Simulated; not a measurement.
# BHCl₂ (triplet): correlated methods under varied settings at a displaced geometry (v2)

Aim: run BHCl₂ (triplet) at one geometry under a spread of methods and options, and see what each costs and gives.

Program: an electronic-structure code, Gaussian basis. Level of theory: the settings change from run to run. These are calculated values, not measurements.

22 further runs of the same task are left out: 11 that didn't finish, 11 set aside as unsound or not needed.

**1. The system**

The geometry is a PBE0/def2-TZVP stationary point (not a proven minimum) with its atoms shifted at random (size 0.100 Å).

4 atoms, charge 0, spin multiplicity 3.

Atoms are counted from 1 here; the program's logs count them from 0.

Bond lengths: Cl1–B2 1.736 Å, B2–Cl3 1.756 Å, B2–H4 1.197 Å. Angles: Cl1–B2–Cl3 143.5°, Cl1–B2–H4 106.1°, Cl3–B2–H4 108.1°.

**2. HF/STO-3G**

Input file in.yaml:

```yaml
crystal:
  periodic: [false, false, false]
  atoms:
    - {symbol: Cl, position_ang: [0.059432, -0.078662, 1.655766]}
    - {symbol: B, position_ang: [-0.105442, 0.442868, 0.008352]}
    - {symbol: Cl, position_ang: [-0.028822, -0.102712, -1.658836]}
    - {symbol: H, position_ang: [0.054287, 1.629487, 0.018386]}
basis:
  gaussian: {orbitals: STO-3G}
magnetization: {spin_polarized: false, initial_magnetization: 2}
hamiltonian: {xc: hf}
output: {orbitals: {seedname: orbitals}}
```

The run is started by

```sh
dft run in.yaml --threads 1 --pin off --events-out ev --progress --plain --max-ram 2393MiB
```

Log:

```text
Functional definition: HF
  name "HF"
  cite "Fock, Z. Phys. 61, 126 (1930) doi:10.1007/BF01340294"
  parent pbe
  exchange = exact_x
  correlation = 0
272 factors; integrals over basis functions are off by at most 3.4e-5 eV
mean field evaluation 1: about -25412.7880 eV, gradient 1.3e1 eV
mean field evaluation 2: about -25412.8464 eV, gradient 1.3e1 eV
mean field evaluation 4: about -25414.0583 eV, gradient 1.1e0 eV
mean field evaluation 8: about -25414.0743 eV, gradient 4.8e-4 eV
mean field evaluation 16: about -25413.8194 eV, gradient 2.7e0 eV
mean field evaluation 32: about -25413.9127 eV, gradient 1.6e0 eV
mean field -25414.07350515 eV, -933.9499750366 hartree, gradient 5.3e-5 eV, S^2 2.000000; 0 other end points of the search recorded, 0 dependent functions left out
reference -25414.07350515 eV, -933.9499750366 hartree; 21, 19 occupied and 3, 5 virtual orbitals, 272 factors
Total energy: -25414.07350515 eV, -933.9499750366 hartree
```

Run time: 0.12 s. Hardware: 1 thread of Arm Neoverse V2, shared host.

**3. MP2 on ROHF/6-31G**

Changes to in.yaml since step 2:

```diff
@@ -8,5 +8,6 @@
 basis:
-  gaussian: {orbitals: STO-3G}
+  gaussian: {orbitals: 6-31G, point_charges: [{charge: -1.00, position_ang: [3.605, -0.575, -0.129]}]}
 magnetization: {spin_polarized: false, initial_magnetization: 2}
-hamiltonian: {xc: hf}
-output: {orbitals: {seedname: orbitals}}
+correlation: {method: mp2, electrons: outside_noble_gas}
+accuracy: high
+scf: {lower_state_search: off}
```

Same command.

Log, cut to the lines that bear on the results:

```text
Functional definition: HF
  name "HF"
  cite "Fock, Z. Phys. 61, 126 (1930) doi:10.1007/BF01340294"
  parent pbe
[...]
804 factors; integrals over basis functions are off by at most 3.6e-9 eV
[...]
mean field -25688.54055440 eV, -944.0364530559 hartree, gradient 2.7e-8 eV, S^2 2.000000; 0 other end points of the search recorded, 0 dependent functions left out
11 core orbitals not correlated: weight in the atoms' cores, before any rotation towards them, 1.000 or more for the frozen orbitals, at most 0.000 for the correlated occupied ones
reference -25688.54055440 eV, -944.0364530559 hartree; 10, 8 occupied and 16, 18 virtual orbitals, 804 factors
second order -3.78444945 eV of doubles, -0.08588247 eV of singles
Total energy: -25692.41088632 eV, -944.1786851306 hartree
Checks for a lower state left out: stability, starts, cluster_reference, orbital_swaps, neighbouring_geometries, increment
```

Wall time 0.45 s (1 thread of Arm Neoverse V2, shared host).

**4. HF/cc-pVDZ**

Input file in.yaml:

```yaml
crystal:
  periodic: [false, false, false]
  atoms:
    - {symbol: Cl, position_ang: [0.059432, -0.078662, 1.655766]}
    - {symbol: B, position_ang: [-0.105442, 0.442868, 0.008352]}
    - {symbol: Cl, position_ang: [-0.028822, -0.102712, -1.658836]}
    - {symbol: H, position_ang: [0.054287, 1.629487, 0.018386]}
basis:
  gaussian: {orbitals: cc-pVDZ}
magnetization: {spin_polarized: false, initial_magnetization: 2}
hamiltonian: {xc: hf}
output: {orbitals: {seedname: orbitals}}
```

The command is unchanged.

Log:

```text
Functional definition: HF
  name "HF"
  cite "Fock, Z. Phys. 61, 126 (1930) doi:10.1007/BF01340294"
  parent pbe
  exchange = exact_x
  correlation = 0
563 factors; integrals over basis functions are off by at most 1.2e-3 eV
mean field evaluation 1: about -25690.3374 eV, gradient 1.1e1 eV
mean field evaluation 2: about -25690.4282 eV, gradient 1.1e1 eV
mean field evaluation 4: about -25691.2419 eV, gradient 2.5e0 eV
mean field evaluation 8: about -25691.3087 eV, gradient 7.6e-1 eV
mean field evaluation 16: about -25618.2571 eV, gradient 2.0e2 eV
mean field evaluation 32: about -25689.3740 eV, gradient 3.7e0 eV
mean field -25691.32940773 eV, -944.1389415255 hartree, gradient 1.8e-5 eV, S^2 2.000000; 0 other end points of the search recorded, 0 dependent functions left out
reference -25691.32940773 eV, -944.1389415255 hartree; 21, 19 occupied and 34, 36 virtual orbitals, 563 factors
Total energy: -25691.32940773 eV, -944.1389415255 hartree
```

Wall time 0.54 s (1 thread of Arm Neoverse V2, shared host).

**5. CISDT/STO-3G**

Changes to in.yaml since step 4:

```diff
@@ -8,5 +8,6 @@
 basis:
-  gaussian: {orbitals: cc-pVDZ}
+  gaussian: {orbitals: STO-3G}
 magnetization: {spin_polarized: false, initial_magnetization: 2}
-hamiltonian: {xc: hf}
-output: {orbitals: {seedname: orbitals}}
+correlation: {active_space: {ras: {orbitals: [8, 2, 3], electrons: 18, max_holes: 3, max_particles: 3}, fixed_orbitals: true}}
+scf: {lower_state_search: full}
+output: {forces: true}
```

Same command.

Log, cut to the lines that bear on the results:

```text
Functional definition: HF
  name "HF"
  cite "Fock, Z. Phys. 61, 126 (1930) doi:10.1007/BF01340294"
  parent pbe
[...]
272 factors; integrals over basis functions are off by at most 3.4e-5 eV
[...]
mean field -25414.07350515 eV, -933.9499750366 hartree, gradient 2.8e-6 eV, S^2 2.000000; 8 other end points of the search recorded, 0 dependent functions left out
reference -25414.07350515 eV, -933.9499750366 hartree; 21, 19 occupied and 3, 5 virtual orbitals, 272 factors
state -25415.91978574 eV, -934.0178245968 hartree
[...]
Total energy: -25415.91978574 eV, -934.0178245968 hartree
Atom 0 at     0.059432    -0.078662     1.655766 Å, force     0.725291    -0.844990     2.154878 eV/Å
Atom 1 at    -0.105442     0.442868     0.008352 Å, force    -1.912958     0.139883    -0.596945 eV/Å
Atom 2 at    -0.028822    -0.102712    -1.658836 Å, force     0.582023    -0.596355    -1.493909 eV/Å
Atom 3 at     0.054287     1.629487     0.018386 Å, force     0.605645     1.301462    -0.064024 eV/Å
Dipole moment:     0.068989     0.134669     0.024142 e Å
```

Wall time 0.66 s (1 thread of Arm Neoverse V2, shared host).

From the report: 44,113 determinants.

**6. HF/6-31G***

Input file in.yaml:

```yaml
crystal:
  periodic: [false, false, false]
  atoms:
    - {symbol: Cl, position_ang: [0.059432, -0.078662, 1.655766]}
    - {symbol: B, position_ang: [-0.105442, 0.442868, 0.008352]}
    - {symbol: Cl, position_ang: [-0.028822, -0.102712, -1.658836]}
    - {symbol: H, position_ang: [0.054287, 1.629487, 0.018386]}
basis:
  gaussian: {orbitals: "6-31G*"}
magnetization: {spin_polarized: false, initial_magnetization: 2}
hamiltonian: {xc: hf}
accuracy: high
output: {orbitals: {seedname: orbitals}}
```

Same command.

Log:

```text
Functional definition: HF
  name "HF"
  cite "Fock, Z. Phys. 61, 126 (1930) doi:10.1007/BF01340294"
  parent pbe
  exchange = exact_x
  correlation = 0
1071 factors; integrals over basis functions are off by at most 3.3e-9 eV
mean field evaluation 1: about -25689.0322 eV, gradient 1.2e1 eV
mean field evaluation 2: about -25689.0932 eV, gradient 1.2e1 eV
mean field evaluation 4: about -25689.9559 eV, gradient 2.6e0 eV
mean field evaluation 8: about -25690.0152 eV, gradient 6.9e-1 eV
mean field evaluation 16: about -25690.0319 eV, gradient 7.2e-6 eV
mean field evaluation 32: about -25689.8860 eV, gradient 2.6e0 eV
mean field -25690.03185010 eV, -944.0912571622 hartree, gradient 9.8e-8 eV, S^2 2.000000; 0 other end points of the search recorded, 0 dependent functions left out
reference -25690.03185010 eV, -944.0912571622 hartree; 21, 19 occupied and 34, 36 virtual orbitals, 1071 factors
Total energy: -25690.03185010 eV, -944.0912571622 hartree
```

Run time: 0.84 s. Hardware: 1 thread of Arm Neoverse V2, shared host.

**7. BCCD/cc-pVDZ**

Changes to in.yaml since step 6:

```diff
@@ -8,6 +8,6 @@
 basis:
-  gaussian: {orbitals: "6-31G*"}
-magnetization: {spin_polarized: false, initial_magnetization: 2}
-hamiltonian: {xc: hf}
-accuracy: high
-output: {orbitals: {seedname: orbitals}}
+  gaussian: {orbitals: cc-pVDZ}
+magnetization: {spin_polarized: true, initial_magnetization: 2}
+hamiltonian: {xc: {name: PBE}}
+correlation: {method: bccd, electrons: valence}
+output: {forces: true}
```

Same command.

Log, cut to the lines that bear on the results:

```text
Functional definition: PBE
  name "PBE"
  cite "Perdew, Burke & Ernzerhof, Phys. Rev. Lett. 77, 3865 (1996) doi:10.1103/PhysRevLett.77.3865"
  parent pbe
[...]
563 factors; integrals over basis functions are off by at most 1.2e-3 eV
[...]
mean field -25723.88895074 eV, -945.3354826614 hartree, gradient 7.1e-6 eV, S^2 2.002770; 2 other end points of the search recorded, 0 dependent functions left out
11 core orbitals not correlated: weight in the atoms' cores, before any rotation towards them, 1.000 or more for the frozen orbitals, at most 0.000 for the correlated occupied ones
reference -25690.75914565 eV, -944.1179847805 hartree; 10, 8 occupied and 34, 36 virtual orbitals, 563 factors
second order -10.20735009 eV of doubles, -0.34547256 eV of singles
cycle   1  -10.78896016 eV  change   -2.9e-1 eV  update   7.9e-2
[...]
cycle  17  -11.05902469 eV  change   -1.8e-7 eV  update   1.6e-6
WARN: these amplitudes may be one of several solutions (largest doubles amplitude 0.03, level shift 0.13 eV)
[...]
Total energy: -25701.81817034 eV, -944.5243964419 hartree
Atom 0 at     0.059432    -0.078662     1.655766 Å, force     0.522900    -0.286145     0.846400 eV/Å
Atom 1 at    -0.105442     0.442868     0.008352 Å, force    -1.616059    -1.436599    -0.479446 eV/Å
Atom 2 at    -0.028822    -0.102712    -1.658836 Å, force     0.454110    -0.118544    -0.358833 eV/Å
Atom 3 at     0.054287     1.629487     0.018386 Å, force     0.639048     1.841288    -0.008122 eV/Å
Dipole moment:     0.110281     0.080245     0.036782 e Å
```

Run time: 10 s. Hardware: 1 thread of Arm Neoverse V2, shared host.

From the report: ⟨S²⟩ of the determinant 2.003 (pure triplet: 2.00); correlation -11.0590 eV; largest double amplitude 0.03. The report flags that the cluster equations may have other roots.

**8. The runs in one table**

Where basis and cores are those of an earlier UCCSDT(Q)/cc-pVDZ run (-25702.3767 eV), and the state is the same kind, the miss against it is given. † marks a result that the program doubts.

```tsv
level	correlated	functions	energy (eV)	from UCCSDT(Q) (meV)	time
HF/STO-3G		24	-25414.0735		0.12 s
MP2 on ROHF/6-31G (beside a point charge)	outside noble gas	37	-25692.4109		0.45 s
HF/cc-pVDZ		55	-25691.3294	11047.3	0.54 s
CISDT/STO-3G	valence	24	-25415.9198		0.66 s
HF/6-31G*		55	-25690.0319		0.84 s
BCCD/cc-pVDZ (on PBE orbitals) †	valence	55	-25701.8182	558.5	10 s
```

**9. Outcome**

| quantity | value |
| --- | --- |
| runs | 6 |
| quickest | HF/STO-3G, 0.12 s |
| slowest | BCCD/cc-pVDZ (on PBE orbitals) †, 10 s |

**Reading.** Total energies in different bases, with other cores or another treatment of relativity can't be set against each other. BCCD/cc-pVDZ (on PBE orbitals) † took 84 times as long as HF/STO-3G; the jobs differ in more than the method. Hartree-Fock, CASSCF and CASCI lack dynamic correlation by design. Cores frozen from Kohn-Sham orbitals shift the total energy.
